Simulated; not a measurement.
**CHOSi (quartet): PBE, r2SCAN, PBE0, B3LYP, wB97M-V over vertical spin and charge gaps, cc-pVTZ**

How well do these functionals follow the top wave-function level for CHOSi (quartet) over vertical spin and charge gaps?

Method: cc-pVTZ, all electrons in the functionals; program: unnamed code, Gaussian basis.

Plan: PBE, r2SCAN, PBE0, B3LYP, wB97M-V, at charge 0, quartet; charge 0, doublet; charge 0, sextet; charge 1, triplet; charge 1, quintet.

6 further runs of the same task are left out: 1 for a known fault of the program, 5 set aside as unsound or not needed.

**1. The geometry**

The geometry is a PBE0/def2-TZVP stationary point (not a proven minimum).

4 atoms, charge 0, spin multiplicity 4.

Atoms are counted from 1 here; the program's logs count them from 0.

Bond lengths: C1–O2 1.268 Å, O2–Si3 1.699 Å, Si3–H4 1.496 Å. Angles: C1–O2–Si3 139.4°, O2–Si3–H4 117.6°.

As a file:

```
C     0.0000    0.3330    1.7224
O     0.0000   -0.3122    0.6305
Si    0.0000   -0.0152   -1.0422
H     0.0000    1.4114   -1.4926
```

No dispersion term is added; wB97M-V holds VV10 nonlocal correlation. B3LYP takes the VWN-RPA correlation.

The geometry shown and the zero of energy belong to the point charge 0, quartet. The yardstick, UCCSDT(Q), and other wave-function levels (R restricted, U unrestricted, valence and pair active spaces) come from earlier runs.

**2. PBE, charge 0, quartet**

in.yaml reads:

```yaml
crystal:
  periodic: [false, false, false]
  atoms:
    - {symbol: C, position_ang: [0.000000, 0.333035, 1.722367]}
    - {symbol: O, position_ang: [0.000000, -0.312160, 0.630489]}
    - {symbol: Si, position_ang: [0.000000, -0.015246, -1.042169]}
    - {symbol: H, position_ang: [0.000000, 1.411369, -1.492570]}
basis:
  gaussian: {orbitals: cc-pVTZ}
magnetization: {spin_polarized: true, initial_magnetization: 3}
hamiltonian: {xc: {name: PBE}}
output: {orbitals: {seedname: orbitals}}
```

Command:

```bash
$ dft run in.yaml --threads 2 --pin off --events-out ev --progress --plain --max-ram 24576MiB --backend cuda --devices 0, --max-vram 18GiB
```

What it wrote, cut to the lines that bear on the results:

```text
Functional definition: PBE
  name "PBE"
  cite "Perdew, Burke & Ernzerhof, Phys. Rev. Lett. 77, 3865 (1996) doi:10.1103/PhysRevLett.77.3865"
  parent pbe
[...]
666 factors; their error is unknown
[...]
mean field -10965.54950016 eV, -402.9765114145 hartree, gradient 3.8e-5 eV, S^2 3.756804; 5 other end points of the search recorded, 0 dependent functions left out
reference -10965.54953453 eV, -402.9765126775 hartree; 16, 13 occupied and 92, 95 virtual orbitals, 666 factors
Total energy: -10965.54953453 eV, -402.9765126775 hartree
```

Wall time 16 s (1 × H100 (card shared with other runs) with 2 threads of AMD EPYC 7R13, shared host); peak host memory 0.74 GiB.

From the report: ⟨S²⟩ of the determinant 3.757 (pure quartet: 3.75).

**3. PBE, charge 0, doublet**

Edit in.yaml of step 2 so:

```diff
@@ -9,3 +9,3 @@
   gaussian: {orbitals: cc-pVTZ}
-magnetization: {spin_polarized: true, initial_magnetization: 3}
+magnetization: {spin_polarized: true, initial_magnetization: 1}
 hamiltonian: {xc: {name: PBE}}
```

The command is unchanged.

What it wrote, cut to the lines that bear on the results:

```text
Functional definition: PBE
  name "PBE"
  cite "Perdew, Burke & Ernzerhof, Phys. Rev. Lett. 77, 3865 (1996) doi:10.1103/PhysRevLett.77.3865"
  parent pbe
[...]
666 factors; their error is unknown
[...]
mean field -10966.91771672 eV, -403.0267924458 hartree, gradient 1.7e-5 eV, S^2 0.758579; 8 other end points of the search recorded, 0 dependent functions left out
reference -10966.91774808 eV, -403.0267935981 hartree; 15, 14 occupied and 93, 94 virtual orbitals, 666 factors
Total energy: -10966.91774808 eV, -403.0267935981 hartree
```

Wall time 9.5 s (1 × H100 (card shared with other runs) with 2 threads of AMD EPYC 7R13, shared host); peak host memory 0.74 GiB.

From the report: ⟨S²⟩ of the determinant 0.759 (pure doublet: 0.75).

From charge 0, quartet: -31.6 kcal/mol.

**4. PBE, charge 0, sextet**

Edit in.yaml of step 3 so:

```diff
@@ -9,3 +9,3 @@
   gaussian: {orbitals: cc-pVTZ}
-magnetization: {spin_polarized: true, initial_magnetization: 1}
+magnetization: {spin_polarized: true, initial_magnetization: 5}
 hamiltonian: {xc: {name: PBE}}
```

Same command.

What it wrote, cut to the lines that bear on the results:

```text
Functional definition: PBE
  name "PBE"
  cite "Perdew, Burke & Ernzerhof, Phys. Rev. Lett. 77, 3865 (1996) doi:10.1103/PhysRevLett.77.3865"
  parent pbe
[...]
666 factors; their error is unknown
[...]
mean field -10961.56115969 eV, -402.8299426057 hartree, gradient 5.8e-5 eV, S^2 8.755265; 0 other end points of the search recorded, 0 dependent functions left out
reference -10961.56119544 eV, -402.8299439192 hartree; 17, 12 occupied and 91, 96 virtual orbitals, 666 factors
Total energy: -10961.56119544 eV, -402.8299439192 hartree
```

Run time: 12 s. Hardware: 1 × H100 (card shared with other runs) with 2 threads of AMD EPYC 7R13, shared host; peak host memory 0.75 GiB.

From the report: ⟨S²⟩ of the determinant 8.755 (pure sextet: 8.75).

From charge 0, quartet: +92.0 kcal/mol.

**5. PBE, charge 1, triplet**

Edit in.yaml of step 4 so:

```diff
@@ -9,3 +9,4 @@
   gaussian: {orbitals: cc-pVTZ}
-magnetization: {spin_polarized: true, initial_magnetization: 5}
+total_charge: 1
+magnetization: {spin_polarized: true, initial_magnetization: 2}
 hamiltonian: {xc: {name: PBE}}
```

Same command.

What it wrote, cut to the lines that bear on the results:

```text
Functional definition: PBE
  name "PBE"
  cite "Perdew, Burke & Ernzerhof, Phys. Rev. Lett. 77, 3865 (1996) doi:10.1103/PhysRevLett.77.3865"
  parent pbe
[...]
666 factors; their error is unknown
[...]
mean field -10958.50529023 eV, -402.7176414742 hartree, gradient 8.8e-6 eV, S^2 2.006193; 5 other end points of the search recorded, 0 dependent functions left out
reference -10958.50532257 eV, -402.7176426627 hartree; 15, 13 occupied and 93, 95 virtual orbitals, 666 factors
Total energy: -10958.50532257 eV, -402.7176426627 hartree
```

It took 17 s on 1 × H100 (card shared with other runs) with 2 threads of AMD EPYC 7R13, shared host; peak host memory 0.74 GiB.

From the report: ⟨S²⟩ of the determinant 2.006 (pure triplet: 2.00).

From charge 0, quartet: +162.4 kcal/mol.

**6. PBE, charge 1, quintet**

Edit in.yaml of step 5 so:

```diff
@@ -10,3 +10,3 @@
 total_charge: 1
-magnetization: {spin_polarized: true, initial_magnetization: 2}
+magnetization: {spin_polarized: true, initial_magnetization: 4}
 hamiltonian: {xc: {name: PBE}}
```

Same command.

What it wrote, cut to the lines that bear on the results:

```text
Functional definition: PBE
  name "PBE"
  cite "Perdew, Burke & Ernzerhof, Phys. Rev. Lett. 77, 3865 (1996) doi:10.1103/PhysRevLett.77.3865"
  parent pbe
[...]
666 factors; their error is unknown
[...]
mean field -10954.93263310 eV, -402.5863487464 hartree, gradient 1.6e-5 eV, S^2 6.017670; 3 other end points of the search recorded, 0 dependent functions left out
reference -10954.93267017 eV, -402.5863501088 hartree; 16, 12 occupied and 92, 96 virtual orbitals, 666 factors
Total energy: -10954.93267017 eV, -402.5863501088 hartree
```

Run time: 7.5 s. Hardware: 1 × H100 (card shared with other runs) with 2 threads of AMD EPYC 7R13, shared host; peak host memory 0.74 GiB.

From the report: ⟨S²⟩ of the determinant 6.018 (pure quintet: 6.00).

From charge 0, quartet: +244.8 kcal/mol.

**7. r2SCAN, charge 0, quartet**

Edit in.yaml of step 6 so:

```diff
@@ -9,5 +9,4 @@
   gaussian: {orbitals: cc-pVTZ}
-total_charge: 1
-magnetization: {spin_polarized: true, initial_magnetization: 4}
-hamiltonian: {xc: {name: PBE}}
-output: {orbitals: {seedname: orbitals}}
+magnetization: {spin_polarized: true, initial_magnetization: 3}
+hamiltonian: {xc: {name: r2SCAN}}
+output: {forces: true}
```

Launched as before.

What it wrote:

```text
Functional definition: r2SCAN
  name "r2SCAN"
  cite "Furness, Kaplan, Ning, Perdew & Sun, J. Phys. Chem. Lett. 11, 8208 (2020) doi:10.1021/acs.jpclett.0c02405"
  cite "Furness, Kaplan, Ning, Perdew & Sun, J. Phys. Chem. Lett. 11, 9248 (2020) doi:10.1021/acs.jpclett.0c03077"
  parent r2scan
  parameter k0 = 0.174
  parameter k1 = 0.065
  parameter a1 = 4.9479
  exchange = r2scan_x(k0 = k0, k1 = k1, a1 = a1)
  correlation = r2scan_c
666 factors; their error is unknown
mean field evaluation 1: about -10960.8119 eV, gradient 4.0e1 eV
mean field evaluation 2: about -10825.7205 eV, gradient 1.3e2 eV
mean field evaluation 4: about -10970.1096 eV, gradient 9.7e0 eV
mean field evaluation 8: about -10970.8880 eV, gradient 1.4e-1 eV
mean field evaluation 16: about -10970.8574 eV, gradient 9.0e-4 eV
mean field evaluation 32: about -10970.2995 eV, gradient 2.2e-3 eV
mean field -10970.85736444 eV, -403.1715718288 hartree, gradient 2.2e-5 eV, S^2 3.761972; 4 other end points of the search recorded, 0 dependent functions left out
the calculation of the forces begins
reference -10970.85737546 eV, -403.1715722341 hartree; 16, 13 occupied and 92, 95 virtual orbitals, 666 factors
Total energy: -10970.85737546 eV, -403.1715722341 hartree
Atom 0 at     0.000000     0.333035     1.722367 Å, force    -0.000000     0.183029     0.383359 eV/Å
Atom 1 at     0.000000    -0.312160     0.630489 Å, force    -0.000000    -0.262831    -0.044084 eV/Å
Atom 2 at     0.000000    -0.015246    -1.042169 Å, force     0.000000     0.035807    -0.269139 eV/Å
Atom 3 at     0.000000     1.411369    -1.492570 Å, force    -0.000000     0.043995    -0.070137 eV/Å
Dipole moment:    -0.000000    -0.087772    -0.668118 e Å
```

Run time: 13 s. Hardware: 1 × H100 (card shared with other runs) with 2 threads of AMD EPYC 7R13, shared host; peak host memory 0.77 GiB.

From the report: ⟨S²⟩ of the determinant 3.762 (pure quartet: 3.75).

**8. r2SCAN, charge 0, doublet**

Edit in.yaml of step 7 so:

```diff
@@ -9,3 +9,3 @@
   gaussian: {orbitals: cc-pVTZ}
-magnetization: {spin_polarized: true, initial_magnetization: 3}
+magnetization: {spin_polarized: true, initial_magnetization: 1}
 hamiltonian: {xc: {name: r2SCAN}}
```

Launched as before.

What it wrote:

```text
Functional definition: r2SCAN
  name "r2SCAN"
  cite "Furness, Kaplan, Ning, Perdew & Sun, J. Phys. Chem. Lett. 11, 8208 (2020) doi:10.1021/acs.jpclett.0c02405"
  cite "Furness, Kaplan, Ning, Perdew & Sun, J. Phys. Chem. Lett. 11, 9248 (2020) doi:10.1021/acs.jpclett.0c03077"
  parent r2scan
  parameter k0 = 0.174
  parameter k1 = 0.065
  parameter a1 = 4.9479
  exchange = r2scan_x(k0 = k0, k1 = k1, a1 = a1)
  correlation = r2scan_c
666 factors; their error is unknown
mean field evaluation 1: about -10969.5926 eV, gradient 2.7e1 eV
mean field evaluation 2: about -10959.9999 eV, gradient 5.6e1 eV
mean field evaluation 4: about -10971.9251 eV, gradient 2.9e0 eV
mean field evaluation 8: about -10971.9788 eV, gradient 1.9e-1 eV
mean field evaluation 16: about -10971.9482 eV, gradient 2.3e-3 eV
mean field evaluation 32: about -10965.9161 eV, gradient 2.2e1 eV
mean field evaluation 64: about -10971.9370 eV, gradient 6.0e-1 eV
mean field evaluation 96: about -10968.7975 eV, gradient 1.9e1 eV
mean field -10971.94823918 eV, -403.2116607364 hartree, gradient 1.7e-5 eV, S^2 0.769255; 9 other end points of the search recorded, 0 dependent functions left out
the calculation of the forces begins
reference -10971.94824960 eV, -403.2116611192 hartree; 15, 14 occupied and 93, 94 virtual orbitals, 666 factors
Total energy: -10971.94824960 eV, -403.2116611192 hartree
Atom 0 at     0.000000     0.333035     1.722367 Å, force     0.000000    -1.397363    -1.929849 eV/Å
Atom 1 at     0.000000    -0.312160     0.630489 Å, force    -0.000000     2.435422     4.047769 eV/Å
Atom 2 at     0.000000    -0.015246    -1.042169 Å, force     0.000000    -2.243374    -3.198563 eV/Å
Atom 3 at     0.000000     1.411369    -1.492570 Å, force    -0.000000     1.205315     1.080643 eV/Å
Dipole moment:    -0.000000     0.107491     0.079879 e Å
```

It took 11 s on 1 × H100 (card shared with other runs) with 2 threads of AMD EPYC 7R13, shared host; peak host memory 0.77 GiB.

From the report: ⟨S²⟩ of the determinant 0.769 (pure doublet: 0.75).

From charge 0, quartet: -25.2 kcal/mol.

**9. r2SCAN, charge 0, sextet**

Edit in.yaml of step 8 so:

```diff
@@ -9,3 +9,3 @@
   gaussian: {orbitals: cc-pVTZ}
-magnetization: {spin_polarized: true, initial_magnetization: 1}
+magnetization: {spin_polarized: true, initial_magnetization: 5}
 hamiltonian: {xc: {name: r2SCAN}}
```

The command is unchanged.

What it wrote:

```text
Functional definition: r2SCAN
  name "r2SCAN"
  cite "Furness, Kaplan, Ning, Perdew & Sun, J. Phys. Chem. Lett. 11, 8208 (2020) doi:10.1021/acs.jpclett.0c02405"
  cite "Furness, Kaplan, Ning, Perdew & Sun, J. Phys. Chem. Lett. 11, 9248 (2020) doi:10.1021/acs.jpclett.0c03077"
  parent r2scan
  parameter k0 = 0.174
  parameter k1 = 0.065
  parameter a1 = 4.9479
  exchange = r2scan_x(k0 = k0, k1 = k1, a1 = a1)
  correlation = r2scan_c
666 factors; their error is unknown
mean field evaluation 1: about -10964.0645 eV, gradient 2.9e1 eV
mean field evaluation 2: about -10952.8528 eV, gradient 6.0e1 eV
mean field evaluation 4: about -10967.2739 eV, gradient 3.3e0 eV
mean field evaluation 8: about -10967.3335 eV, gradient 7.9e-2 eV
mean field evaluation 16: about -10967.3030 eV, gradient 3.4e-5 eV
mean field -10967.30302266 eV, -403.0409521779 hartree, gradient 3.4e-5 eV, S^2 8.760324; 0 other end points of the search recorded, 0 dependent functions left out
the calculation of the forces begins
reference -10967.30303426 eV, -403.0409526042 hartree; 17, 12 occupied and 91, 96 virtual orbitals, 666 factors
Total energy: -10967.30303426 eV, -403.0409526042 hartree
Atom 0 at     0.000000     0.333035     1.722367 Å, force     0.000000     2.013403     2.962493 eV/Å
Atom 1 at     0.000000    -0.312160     0.630489 Å, force    -0.000000    -2.106358    -3.528614 eV/Å
Atom 2 at     0.000000    -0.015246    -1.042169 Å, force     0.000000     0.093661     0.591530 eV/Å
Atom 3 at     0.000000     1.411369    -1.492570 Å, force    -0.000000    -0.000707    -0.025409 eV/Å
Dipole moment:    -0.000000     0.041228    -0.237476 e Å
```

Wall time 10 s (1 × H100 (card shared with other runs) with 2 threads of AMD EPYC 7R13, shared host); peak host memory 0.76 GiB.

From the report: ⟨S²⟩ of the determinant 8.760 (pure sextet: 8.75).

From charge 0, quartet: +82.0 kcal/mol.

**10. r2SCAN, charge 1, triplet**

Edit in.yaml of step 9 so:

```diff
@@ -9,4 +9,4 @@
   gaussian: {orbitals: cc-pVTZ}
-magnetization: {spin_polarized: true, initial_magnetization: 5}
+total_charge: 1
+magnetization: {spin_polarized: true, initial_magnetization: 2}
 hamiltonian: {xc: {name: r2SCAN}}
-output: {forces: true}
```

Same command.

What it wrote, cut to the lines that bear on the results:

```text
Functional definition: r2SCAN
  name "r2SCAN"
  cite "Furness, Kaplan, Ning, Perdew & Sun, J. Phys. Chem. Lett. 11, 8208 (2020) doi:10.1021/acs.jpclett.0c02405"
  cite "Furness, Kaplan, Ning, Perdew & Sun, J. Phys. Chem. Lett. 11, 9248 (2020) doi:10.1021/acs.jpclett.0c03077"
  parent r2scan
[...]
666 factors; their error is unknown
[...]
mean field -10963.65083538 eV, -402.9067367707 hartree, gradient 4.8e-5 eV, S^2 2.014194; 4 other end points of the search recorded, 0 dependent functions left out
reference -10963.65084681 eV, -402.9067371907 hartree; 15, 13 occupied and 93, 95 virtual orbitals, 666 factors
Total energy: -10963.65084681 eV, -402.9067371907 hartree
```

Wall time 18 s (1 × H100 (card shared with other runs) with 2 threads of AMD EPYC 7R13, shared host); peak host memory 0.77 GiB.

From the report: ⟨S²⟩ of the determinant 2.014 (pure triplet: 2.00).

From charge 0, quartet: +166.2 kcal/mol.

[end of part 1 of 3]
